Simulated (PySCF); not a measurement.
**PBE0/cc-pVTZ run of HF (hydrogen fluoride)**

What is the energy change on altering one bond length of HF (hydrogen fluoride) at PBE0/cc-pVTZ? The job is set up through a Python script.

The results are computed with PySCF 2.14.0.

4 further runs of the same task are left out: 4 set aside as unsound or not needed.

**What was measured.**

NIST CCCBDB quotes, for the gas: dipole moment 1.82 D.

How close the calculation comes is told below.

## Step 1: Starting point

The species is HF (2 atoms), meant as a singlet with charge 0. SMILES: `F`. Geometry: relaxed at PBE0-D4/def2-TZVP.

Bond lengths: F1–H2 0.920 Å.

## Step 2: The energy at PBE0/cc-pVTZ

Input file run.py:

```python
# F
from pyscf import gto, dft

mol = gto.Mole()
mol.atom = '''
F   -0.390000   0.144600  -0.196400
H    0.390000  -0.144600   0.196400
'''
mol.charge = 0
mol.spin = 0
mol.max_memory = 1860
mol.verbose = 3
mol.basis = 'cc-pvtz'
mol.build()

myscf = dft.RKS(mol)
myscf.xc = 'pbe0'
myscf.grids.level = 5
myscf.conv_tol = 1e-10
myscf.kernel()
if not myscf.converged:
    myscf = myscf.newton().run(myscf.mo_coeff, myscf.mo_occ)

etot = myscf.e_tot
print('E(%s) = %.9f' % ('PBE0', etot))
```

The run is started by

```console
$ OMP_NUM_THREADS=1 python run.py
```

The program printed:

```text
converged SCF energy = -100.385282263022
E(PBE0) = -100.385282263
```

Wall time 1.8 s (1 thread of Arm Neoverse V1, shared host); peak memory 0.23 GiB.

## Step 3: The distorted shape, same level

Input file run.py:

```python
from pyscf import gto, dft

mol = gto.M(
    atom='''
F     -0.958163     0.355257    -0.482521
H      0.736993    -0.273254     0.371142
''',
    max_memory=1860,
    basis='cc-pvtz',
    unit='bohr',
    verbose=4,
    spin=0,
)

ks = dft.RKS(mol)
ks.xc = 'pbe0'
ks.grids.level = 5
ks.conv_tol = 1e-10
ks.kernel()
if not ks.converged:
    ks = ks.newton().run(ks.mo_coeff, ks.mo_occ)

etot = ks.e_tot
print('E(%s) = %.9f' % ('PBE0', etot))
```

The run is started by

```console
$ OMP_NUM_THREADS=1 python run.py
```

The program printed:

```text
PySCF version 2.14.0

[INPUT] num. atoms = 2
[INPUT] num. electrons = 10
[INPUT] charge = 0
[INPUT] spin (= nelec alpha-beta = 2S) = 0
[INPUT] symmetry False subgroup None
[INPUT] Mole.unit = bohr
[INPUT] Symbol           X                Y                Z      unit          X                Y                Z       unit  Magmom
[INPUT]  1 F     -0.507038023947   0.187993908420  -0.255339116990 AA   -0.958163000000   0.355257000000  -0.482521000000 Bohr   0.0
[INPUT]  2 H      0.389999900208  -0.144599789593   0.196399888415 AA    0.736993000000  -0.273254000000   0.371142000000 Bohr   0.0

nuclear repulsion = 4.50150799948013
number of shells = 15
number of NR pGTOs = 58
number of NR cGTOs = 44
basis = cc-pvtz
ecp = {}

******** <class 'pyscf.dft.rks.RKS'> ********
method = RKS
initial guess = minao
damping factor = 0
level_shift factor = 0
DIIS = <class 'pyscf.scf.diis.CDIIS'>
diis_start_cycle = 1
diis_space = 8
diis_damp = 0
SCF conv_tol = 1e-10
SCF conv_tol_grad = None
SCF max_cycles = 50
direct_scf = True
direct_scf_tol = 1e-13
XC library pyscf.dft.libxc version 7.0.0
    S. Lehtola, C. Steigemann, M. J.T. Oliveira, and M. A.L. Marques.,  SoftwareX 7, 1–5 (2018)
XC functionals = pbe0
radial grids:
    Treutler-Ahlrichs [JCP 102, 346 (1995); DOI:10.1063/1.469408] (M4) radial grids

becke partition: Becke, JCP 88, 2547 (1988); DOI:10.1063/1.454033
pruning grids: <function nwchem_prune>
grids dens level: 5
symmetrized grids: False
atomic radii adjust function: <function treutler_atomic_radii_adjust>
small_rho_cutoff = 0
Set gradient conv threshold to 1e-05
Initial guess from minao.
tot grids = 67424
init E= -100.214929434364
  HOMO = -0.499589785713727  LUMO = -0.0229009055823308  gap/eV = 12.97137
cycle= 1 E= -100.319227471042  delta_E= -0.104  |g|= 0.53  |ddm|= 0.708
  HOMO = -0.27481765906774  LUMO = 0.0159697454449059  gap/eV = 7.91273
cycle= 2 E= -100.266118978377  delta_E= 0.0531  |g|= 0.841  |ddm|= 0.536
  HOMO = -0.407259344794925  LUMO = -0.00347374046781468  gap/eV = 10.98757
cycle= 3 E= -100.369194085284  delta_E= -0.103  |g|= 0.0247  |ddm|= 0.293
  HOMO = -0.407260694851123  LUMO = 0.00184195280789545  gap/eV = 11.13225
cycle= 4 E= -100.369287236071  delta_E= -9.32e-05  |g|= 0.00654  |ddm|= 0.0117
  HOMO = -0.40851788310814  LUMO = 0.00155037578716488  gap/eV = 11.15853
cycle= 5 E= -100.369292253385  delta_E= -5.02e-06  |g|= 0.000344  |ddm|= 0.00236
  HOMO = -0.408616765039909  LUMO = 0.00155297748273497  gap/eV = 11.16129
cycle= 6 E= -100.369292276211  delta_E= -2.28e-08  |g|= 4.77e-05  |ddm|= 0.000189
  HOMO = -0.408606455415283  LUMO = 0.0015541483909427  gap/eV = 11.16104
cycle= 7 E= -100.369292276581  delta_E= -3.7e-10  |g|= 3.9e-06  |ddm|= 2.19e-05
  HOMO = -0.408607362144627  LUMO = 0.00155393488384803  gap/eV = 11.16106
cycle= 8 E= -100.369292276583  delta_E= -2.26e-12  |g|= 2.22e-07  |ddm|= 1.7e-06
  HOMO = -0.408607475742189  LUMO = 0.00155392129671839  gap/eV = 11.16106
Extra cycle  E= -100.369292276583  delta_E= -2.98e-13  |g|= 3.25e-07  |ddm|= 2.2e-07
converged SCF energy = -100.369292276583
E(PBE0) = -100.369292277
```

Wall time 1.9 s (1 thread of Arm Neoverse V1, shared host); peak memory 0.23 GiB.

## Step 4: Results

Level: PBE0/cc-pVTZ.

| quantity | value |
| --- | --- |
| first shape: total energy | -100.38528 Eh |
| first shape: dipole moment | 1.83 D |
| first shape: HOMO energy | -11.44 eV |
| first shape: LUMO energy | 1.13 eV |
| first shape: HOMO–LUMO gap | 12.57 eV |
| distorted shape: total energy | -100.36929 Eh |
| distorted shape: dipole moment | 2.04 D |
| distorted shape: HOMO energy | -11.12 eV |
| distorted shape: LUMO energy | 0.04 eV |
| distorted shape: HOMO–LUMO gap | 11.16 eV |
| energy change with the F1–H2 bond stretched from 0.920 to 1.058 Å | 0.435 eV |

What this shows: With the F1–H2 bond stretched from 0.920 to 1.058 Å the energy rises by 0.44 eV (10.0 kcal/mol). The measured dipole moment is 1.82 D (NIST CCCBDB); the computed value is 0.01 D (0.6 %) too high.
